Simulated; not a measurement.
# AlH3O (quintet): one geometry, many settings

What do other methods and options give for AlH3O (quintet) at this geometry, and how long do they take?

The runs use an electronic-structure code, Gaussian basis; the settings change from run to run.

30 further runs of the same task are left out: 11 for a known fault of the program, 7 that didn't finish, 12 set aside as unsound or not needed.

### Step 1. What is computed

The geometry is a PBE0/def2-TZVP stationary point (not a proven minimum) of the parent state, kept for this charge and spin.

5 atoms, charge 0, spin multiplicity 5.

Atoms are counted from 1 here; the program's logs count them from 0.

Bond lengths: Al1–O2 1.705 Å, Al1–H3 1.840 Å, Al1–H4 1.840 Å, O2–H5 0.954 Å. Angles: O2–Al1–H3 78.2°, O2–Al1–H4 78.2°, H3–Al1–H4 156.4°, Al1–O2–H5 180.0°.

### Step 2. HF/6-31G

Input file in.yaml:

```yaml
crystal:
  periodic: [false, false, false]
  atoms:
    - {symbol: Al, position_ang: [0.000000, 0.000000, 0.667829]}
    - {symbol: O, position_ang: [0.000000, 0.000000, -1.037569]}
    - {symbol: H, position_ang: [0.000000, 1.801583, 0.292106]}
    - {symbol: H, position_ang: [0.000000, -1.801583, 0.292106]}
    - {symbol: H, position_ang: [0.000000, 0.000000, -1.991619]}
basis:
  gaussian: {orbitals: 6-31G}
magnetization: {spin_polarized: true, initial_magnetization: 4}
hamiltonian: {xc: hf}
output: {orbitals: {seedname: orbitals}}
```

Command:

```sh
> dft run in.yaml --threads 1 --pin off --events-out ev --progress --plain --max-ram 2393MiB
```

The program printed:

```text
Functional definition: HF
  name "HF"
  cite "Fock, Z. Phys. 61, 126 (1930) doi:10.1007/BF01340294"
  parent pbe
  exchange = exact_x
  correlation = 0
311 factors; integrals over basis functions are off by at most 2.9e-4 eV
mean field evaluation 1: about -8656.4179 eV, gradient 1.6e1 eV
mean field evaluation 2: about -8656.4306 eV, gradient 1.6e1 eV
mean field evaluation 4: about -8658.4828 eV, gradient 4.2e0 eV
mean field evaluation 8: about -8658.7322 eV, gradient 2.4e-1 eV
mean field evaluation 16: about -8656.1728 eV, gradient 9.2e0 eV
mean field -8658.73404362 eV, -318.2026070025 hartree, gradient 3.5e-5 eV, S^2 6.008350; 0 other end points of the search recorded, 0 dependent functions left out
reference -8658.73404362 eV, -318.2026070025 hartree; 14, 10 occupied and 14, 18 virtual orbitals, 311 factors
Total energy: -8658.73404362 eV, -318.2026070025 hartree
```

It took 0.18 s on 1 thread of Arm Neoverse V1, shared host.

From the report: ⟨S²⟩ of the determinant 6.008 (pure quintet: 6.00).

### Step 3. CASSCF(4,6)/cc-pVDZ

in.yaml: that of step 2 with these lines changed.

```diff
@@ -9,5 +9,6 @@
 basis:
-  gaussian: {orbitals: 6-31G}
-magnetization: {spin_polarized: true, initial_magnetization: 4}
-hamiltonian: {xc: hf}
-output: {orbitals: {seedname: orbitals}}
+  gaussian: {orbitals: cc-pVDZ}
+magnetization: {spin_polarized: false, initial_magnetization: 4}
+correlation: {active_space: {window: {electrons: 4, orbitals: 6}}}
+accuracy: high
+scf: {lower_state_search: off}
```

The command is unchanged.

The program printed:

```text
Functional definition: HF
  name "HF"
  cite "Fock, Z. Phys. 61, 126 (1930) doi:10.1007/BF01340294"
  parent pbe
  exchange = exact_x
  correlation = 0
these checks for a lower state are left out or cut short: stability, starts, cluster_reference, orbital_swaps, neighbouring_geometries, increment
1004 factors; integrals over basis functions are off by at most 3.7e-9 eV
mean field evaluation 1: about -8657.3164 eV, gradient 2.8e1 eV
mean field evaluation 2: about -8657.3697 eV, gradient 2.8e1 eV
mean field evaluation 4: about -8660.1596 eV, gradient 6.1e0 eV
mean field evaluation 8: about -8660.3517 eV, gradient 6.0e-1 eV
mean field evaluation 16: about -8660.3539 eV, gradient 2.6e-8 eV
mean field -8660.35393432 eV, -318.2621368875 hartree, gradient 2.4e-8 eV, S^2 6.000000; 0 other end points of the search recorded, 0 dependent functions left out
reference -8660.35393432 eV, -318.2621368875 hartree; 14, 10 occupied and 33, 37 virtual orbitals, 1004 factors
state -8660.41428780 eV, -318.2643548369 hartree
Total energy: -8660.41428780 eV, -318.2643548369 hartree
Checks for a lower state left out: stability, starts, cluster_reference, orbital_swaps, neighbouring_geometries, increment
```

Run time: 2.5 s. Hardware: 1 thread of Arm Neoverse V1, shared host.

From the report: 15 determinants; active occupations 1.00, 1.00, 1.00, 1.00, 0.00, 0.00.

### Step 4. CCSD(T) on ROHF/cc-pVDZ

in.yaml: that of step 3 with these lines changed.

```diff
@@ -11,4 +11,2 @@
 magnetization: {spin_polarized: false, initial_magnetization: 4}
-correlation: {active_space: {window: {electrons: 4, orbitals: 6}}}
-accuracy: high
-scf: {lower_state_search: off}
+correlation: {method: ccsd_t, electrons: all}
```

Launched as before.

The program printed:

```text
Functional definition: HF
  name "HF"
  cite "Fock, Z. Phys. 61, 126 (1930) doi:10.1007/BF01340294"
  parent pbe
  exchange = exact_x
  correlation = 0
437 factors; integrals over basis functions are off by at most 1.4e-3 eV
mean field evaluation 1: about -8657.3196 eV, gradient 2.8e1 eV
mean field evaluation 2: about -8657.3699 eV, gradient 2.8e1 eV
mean field evaluation 4: about -8660.1589 eV, gradient 6.1e0 eV
mean field evaluation 8: about -8660.3514 eV, gradient 6.0e-1 eV
mean field evaluation 16: about -8657.3184 eV, gradient 2.8e1 eV
mean field evaluation 32: about -8657.9477 eV, gradient 3.8e-3 eV
mean field evaluation 64: about -8660.3129 eV, gradient 1.1e0 eV
mean field evaluation 96: about -8660.3001 eV, gradient 1.4e0 eV
mean field evaluation 128: about -8657.7513 eV, gradient 2.3e-1 eV
mean field evaluation 160: about -8655.5303 eV, gradient 6.4e-1 eV
mean field evaluation 192: about -8657.6897 eV, gradient 2.8e0 eV
mean field evaluation 224: about -8656.5573 eV, gradient 2.2e0 eV
mean field evaluation 256: about -8653.8320 eV, gradient 1.9e-3 eV
mean field evaluation 288: about -8655.4156 eV, gradient 2.6e0 eV
mean field evaluation 320: about -8660.3535 eV, gradient 6.6e-2 eV
mean field evaluation 352: about -8657.7542 eV, gradient 4.1e-4 eV
mean field evaluation 384: about -8654.9796 eV, gradient 4.6e-4 eV
mean field evaluation 416: about -8655.5544 eV, gradient 5.0e-3 eV
mean field evaluation 448: about -8660.3533 eV, gradient 1.7e-1 eV
mean field evaluation 480: about -8657.9477 eV, gradient 5.8e-3 eV
mean field evaluation 512: about -8653.7021 eV, gradient 1.9e0 eV
mean field evaluation 544: about -8655.5544 eV, gradient 1.3e-3 eV
mean field -8660.35359347 eV, -318.2621243617 hartree, gradient 3.6e-6 eV, S^2 6.000000; 6 other end points of the search recorded, 0 dependent functions left out
mean field evaluation 576: about -8657.8124 eV, gradient 1.6e1 eV
mean field evaluation 608: about -8658.4579 eV, gradient 3.9e-2 eV
mean field evaluation 640: about -8658.0476 eV, gradient 8.8e-5 eV
determinant -8660.35359347 eV, -318.2621243617 hartree, with singles and doubles -8666.98435052 eV, -318.5058001885 hartree
determinant -8657.94774519 eV, -318.1737110678 hartree, with singles and doubles -8664.96386553 eV, -318.4315487349 hartree
determinant -8657.75418860 eV, -318.1665979945 hartree, with singles and doubles -8664.76983223 eV, -318.4244181425 hartree
reference -8660.35359347 eV, -318.2621243617 hartree; 14, 10 occupied and 33, 37 virtual orbitals, 437 factors
second order -6.21514499 eV of doubles, -0.03720685 eV of singles
cycle   1  -6.63206247 eV  change   -1.3e-3 eV  update   2.0e-3
cycle   2  -6.63344949 eV  change   -1.4e-3 eV  update   1.3e-3
cycle   3  -6.63352142 eV  change   -7.2e-5 eV  update   6.3e-4
cycle   4  -6.63364030 eV  change   -1.2e-4 eV  update   3.0e-4
cycle   5  -6.63417145 eV  change   -5.3e-4 eV  update   1.4e-4
cycle   6  -6.63449570 eV  change   -3.2e-4 eV  update   6.4e-5
cycle   7  -6.63446728 eV  change    2.8e-5 eV  update   1.5e-5
perturbative correction -0.16258607 eV, -0.0059749277 hartree
Total energy: -8667.15064682 eV, -318.5119114648 hartree
```

It took 8 s on 1 thread of Arm Neoverse V1, shared host.

From the report: correlation -6.7971 eV; T1 0.028; largest double amplitude 0.04.

### Step 5. CASSCF(8,6)/cc-pVDZ

in.yaml: that of step 4 with these lines changed.

```diff
@@ -11,2 +11,3 @@
 magnetization: {spin_polarized: false, initial_magnetization: 4}
-correlation: {method: ccsd_t, electrons: all}
+correlation: {active_space: {window: {electrons: 8, orbitals: 6}}}
+output: {forces: true}
```

The command is unchanged.

The program printed:

```text
Functional definition: HF
  name "HF"
  cite "Fock, Z. Phys. 61, 126 (1930) doi:10.1007/BF01340294"
  parent pbe
  exchange = exact_x
  correlation = 0
437 factors; integrals over basis functions are off by at most 1.4e-3 eV
mean field evaluation 1: about -8657.3196 eV, gradient 2.8e1 eV
mean field evaluation 2: about -8657.3699 eV, gradient 2.8e1 eV
mean field evaluation 4: about -8660.1589 eV, gradient 6.1e0 eV
mean field evaluation 8: about -8660.3514 eV, gradient 6.0e-1 eV
mean field evaluation 16: about -8654.2593 eV, gradient 3.5e1 eV
mean field evaluation 32: about -8657.7542 eV, gradient 1.0e-3 eV
mean field evaluation 64: about -8659.1309 eV, gradient 2.0e0 eV
mean field evaluation 96: about -8658.7601 eV, gradient 2.2e1 eV
mean field -8660.35359347 eV, -318.2621243617 hartree, gradient 3.6e-6 eV, S^2 6.000000; 6 other end points of the search recorded, 0 dependent functions left out
reference -8660.35359347 eV, -318.2621243617 hartree; 14, 10 occupied and 33, 37 virtual orbitals, 437 factors
state -8660.36483003 eV, -318.2625372974 hartree
the calculation of the forces begins
Total energy: -8660.36483003 eV, -318.2625372974 hartree
Atom 0 at     0.000000     0.000000     0.667829 Å, force    -0.000000     0.000000     0.873863 eV/Å
Atom 1 at     0.000000     0.000000    -1.037569 Å, force     0.000000     0.000000    -1.119024 eV/Å
Atom 2 at     0.000000     1.801583     0.292106 Å, force    -0.000000     1.673858    -0.485372 eV/Å
Atom 3 at     0.000000    -1.801583     0.292106 Å, force     0.000000    -1.673858    -0.485372 eV/Å
Atom 4 at     0.000000     0.000000    -1.991619 Å, force     0.000000     0.000000     1.215905 eV/Å
Dipole moment:    -0.000000     0.000000    -0.199573 e Å
```

Run time: 4.4 s. Hardware: 1 thread of Arm Neoverse V1, shared host.

From the report: 15 determinants; active occupations 2.00, 2.00, 1.00, 1.00, 1.00, 1.00.

### Step 6. CCSDT on UHF/6-31G*

in.yaml: that of step 5 with these lines changed.

```diff
@@ -9,5 +9,5 @@
 basis:
-  gaussian: {orbitals: cc-pVDZ}
-magnetization: {spin_polarized: false, initial_magnetization: 4}
-correlation: {active_space: {window: {electrons: 8, orbitals: 6}}}
+  gaussian: {orbitals: "6-31G*"}
+magnetization: {spin_polarized: true, initial_magnetization: 4}
+correlation: {method: ccsdt, electrons: outside_noble_gas}
 output: {forces: true}
```

Launched as before.

The program printed:

```text
Functional definition: HF
  name "HF"
  cite "Fock, Z. Phys. 61, 126 (1930) doi:10.1007/BF01340294"
  parent pbe
  exchange = exact_x
  correlation = 0
718 factors; integrals over basis functions are off by at most 2.5e-7 eV
mean field evaluation 1: about -8657.0385 eV, gradient 1.6e1 eV
mean field evaluation 2: about -8657.0874 eV, gradient 1.6e1 eV
mean field evaluation 4: about -8659.3092 eV, gradient 4.3e0 eV
mean field evaluation 8: about -8659.5766 eV, gradient 4.6e-1 eV
mean field evaluation 16: about -8659.5826 eV, gradient 2.2e-6 eV
mean field evaluation 32: about -8657.4733 eV, gradient 5.6e-4 eV
mean field evaluation 64: about -8657.6752 eV, gradient 9.7e-1 eV
mean field evaluation 96: about -8657.2571 eV, gradient 8.3e-3 eV
mean field evaluation 128: about -8657.2591 eV, gradient 5.5e-3 eV
mean field evaluation 160: about -8655.2976 eV, gradient 4.1e-4 eV
mean field evaluation 192: about -8654.5170 eV, gradient 6.2e-4 eV
mean field evaluation 224: about -8657.4733 eV, gradient 6.4e-4 eV
mean field evaluation 256: about -8655.1418 eV, gradient 4.5e-3 eV
mean field evaluation 288: about -8655.2976 eV, gradient 9.0e-4 eV
mean field evaluation 320: about -8655.8812 eV, gradient 4.7e-2 eV
mean field evaluation 352: about -8657.2591 eV, gradient 4.8e-4 eV
mean field evaluation 384: about -8653.9496 eV, gradient 1.2e1 eV
mean field evaluation 416: about -8656.0344 eV, gradient 1.4e1 eV
mean field evaluation 448: about -8655.1418 eV, gradient 5.9e-4 eV
mean field evaluation 480: about -8655.8210 eV, gradient 1.1e0 eV
mean field -8659.58260539 eV, -318.2337910720 hartree, gradient 2.2e-6 eV, S^2 6.008643; 8 other end points of the search recorded, 0 dependent functions left out
determinant -8659.58260539 eV, -318.2337910720 hartree, with singles and doubles -8665.55981219 eV, -318.4534493704 hartree
determinant -8657.61397408 eV, -318.1614452059 hartree, with singles and doubles -8663.30465961 eV, -318.3705740419 hartree
determinant -8657.47325479 eV, -318.1562738673 hartree, with singles and doubles -8663.38013827 eV, -318.3733478313 hartree
determinant -8657.25914610 eV, -318.1484055181 hartree, with singles and doubles -8663.17057757 eV, -318.3656466178 hartree
6 core orbitals not correlated: weight in the atoms' cores, before any rotation towards them, 1.000 or more for the frozen orbitals, at most 0.000 for the correlated occupied ones
reference -8659.58260539 eV, -318.2337910720 hartree; 8, 4 occupied and 26, 30 virtual orbitals, 718 factors
second order -5.68885200 eV of doubles, -0.00000000 eV of singles
cycle   1  -5.74465100 eV  change   -5.6e-2 eV  update   7.3e-2
cycle   2  -5.95289526 eV  change   -2.1e-1 eV  update   3.4e-2
cycle   3  -6.09911305 eV  change   -1.5e-1 eV  update   2.6e-2
cycle   4  -6.10500690 eV  change   -5.9e-3 eV  update   1.4e-2
cycle   5  -6.10585376 eV  change   -8.5e-4 eV  update   8.2e-3
cycle   6  -6.11366098 eV  change   -7.8e-3 eV  update   3.4e-3
cycle   7  -6.11583538 eV  change   -2.2e-3 eV  update   1.4e-3
cycle   8  -6.11571005 eV  change    1.3e-4 eV  update   7.1e-4
cycle   9  -6.11566839 eV  change    4.2e-5 eV  update   3.7e-4
cycle  10  -6.11574774 eV  change   -7.9e-5 eV  update   1.7e-4
cycle  11  -6.11563456 eV  change    1.1e-4 eV  update   1.0e-4
cycle  12  -6.11569434 eV  change   -6.0e-5 eV  update   6.5e-5
cycle  13  -6.11572300 eV  change   -2.9e-5 eV  update   3.9e-5
cycle  14  -6.11573759 eV  change   -1.5e-5 eV  update   2.1e-5
cycle  15  -6.11574329 eV  change   -5.7e-6 eV  update   1.2e-5
cycle  16  -6.11574634 eV  change   -3.0e-6 eV  update   6.8e-6
cycle  17  -6.11574456 eV  change    1.8e-6 eV  update   4.5e-6
cycle  18  -6.11574476 eV  change   -2.0e-7 eV  update   2.4e-6
cycle  19  -6.11574562 eV  change   -8.7e-7 eV  update   1.4e-6
the calculation of the forces begins
Total energy: -8665.69835101 eV, -318.4585405783 hartree
Atom 0 at     0.000000     0.000000     0.667829 Å, force     0.000000     0.000000     1.339175 eV/Å
Atom 1 at     0.000000     0.000000    -1.037569 Å, force    -0.000000    -0.000000     0.117458 eV/Å
Atom 2 at     0.000000     1.801583     0.292106 Å, force     0.000000     1.299407    -0.665688 eV/Å
Atom 3 at     0.000000    -1.801583     0.292106 Å, force    -0.000000    -1.299407    -0.665688 eV/Å
Atom 4 at     0.000000     0.000000    -1.991619 Å, force     0.000000    -0.000000    -0.125257 eV/Å
Dipole moment:    -0.000000    -0.000000    -0.333811 e Å
```

Run time: 93 s. Hardware: 1 thread of Arm Neoverse V1, shared host; peak memory 0.97 GiB.

From the report: ⟨S²⟩ of the determinant 6.009 (pure quintet: 6.00); correlation -6.1157 eV; T1 0.026; largest double amplitude 0.05.

### Step 7. The runs in one table

Where basis and cores are those of an earlier UCCSDT(Q)/cc-pVDZ run (-8666.9940 eV), and the state is the same kind, the miss against it is given.

| level | correlated | functions | energy (eV) | from UCCSDT(Q) (meV) | time |
| --- | --- | --- | --- | --- | --- |
| HF/6-31G |  | 28 | -8658.7340 |  | 0.18 s |
| CASSCF(4,6)/cc-pVDZ |  | 47 | -8660.4143 | 6579.7 | 2.5 s |
| CCSD(T) on ROHF/cc-pVDZ | all | 47 | -8667.1506 |  | 8 s |
| CASSCF(8,6)/cc-pVDZ |  | 47 | -8660.3648 | 6629.1 | 4.4 s |
| CCSDT on UHF/6-31G* | outside noble gas | 40 | -8665.6984 |  | 93 s |

### Step 8. Results

| quantity | value |
| --- | --- |
| runs | 5 |
| quickest | HF/6-31G, 0.18 s |
| slowest | CCSDT on UHF/6-31G*, 93 s |

**Reading.** Total energies in different bases, with other cores or another treatment of relativity can't be set against each other. CCSDT on UHF/6-31G* took 517 times as long as HF/6-31G; the jobs differ in more than the method. Hartree-Fock, CASSCF and CASCI lack dynamic correlation by design.
